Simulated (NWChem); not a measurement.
# C3H6 (propene): BLYP/cc-pVDZ

Aim: energy and gradient of C3H6 (propene). 

The results are computed with NWChem 7.3.0.

1 further run of the same task is left out (set aside as unsound or not needed).

## (1) Starting point

The species is C3H6 (9 atoms), meant as a singlet with charge 0. As SMILES, `C=CC`. Geometry: relaxed at PBE0-D4/def2-TZVP.

Bond lengths: C1–C2 1.325 Å, C2–C3 1.490 Å, C1–H4 1.086 Å, C1–H5 1.084 Å, C2–H6 1.088 Å, C3–H7 1.095 Å, C3–H8 1.095 Å, C3–H9 1.092 Å. Some angles: C1–C2–C3 125.1°, C1–C2–H6 118.7°, C3–C2–H6 116.2°, C2–C1–H4 121.4°, C2–C1–H5 121.6°, C2–C3–H7 111.0°, C2–C3–H8 111.0°, C2–C3–H9 111.5°, H4–C1–H5 117.0°, H7–C3–H8 106.6°.

## (2) Energy and forces at BLYP/cc-pVDZ

Contents of nw.nw:

```
START nw
TITLE "C3H6"
memory total 2200 mb

GEOMETRY noautosym nocenter noautoz
   C    -1.129400    0.554100   -0.580200
   C     0.157600    0.266300   -0.447400
   C     0.744900   -0.543600    0.656400
   H    -1.864800    0.202700    0.137400
   H    -1.495500    1.149800   -1.408200
   H     0.857000    0.641500   -1.192300
   H     1.261600   -1.425300    0.264300
   H     1.490400    0.033400    1.212800
   H    -0.021900   -0.879100    1.357300
END

BASIS spherical bse
   * library cc-pVDZ
END

DFT
   xc becke88 lyp
   grid xfine
   convergence energy 1e-08
   maxiter 100
   mulliken
END

TASK dft gradient
```

On the command line:

```bash
nwchem nw.nw > nw.out
```

Q: Predict the results. Wanted: total energy; dipole moment; HOMO energy; LUMO energy; HOMO–LUMO gap; largest force on an atom.

Computed results:

At BLYP/cc-pVDZ:

| quantity | value |
| --- | --- |
| total energy | -117.83043 Eh |
| dipole moment | 0.43 D |
| HOMO energy | -5.88 eV |
| LUMO energy | -0.14 eV |
| HOMO–LUMO gap | 5.74 eV |
| largest force on an atom | 0.689 eV/Å |

**Reading.** Mulliken charges run from -0.10 on C2 to +0.08 on C3; they depend strongly on the basis. The largest force is 0.69 eV/Å: the shape isn't a stationary point for this species at this level. Experiment gives 0.36 D for the dipole moment (NIST CCCBDB), so the computed value is 0.07 D (19 %) too high.

**Sources of the measured values.**

From NIST CCCBDB, for the gas: dipole moment 0.36 D.

Time and hardware: the NWChem run behind this (9 atoms in its input) needed 35 s of wall time on one thread of Intel Xeon Platinum 8488C (Sapphire Rapids). The host was shared with other jobs.
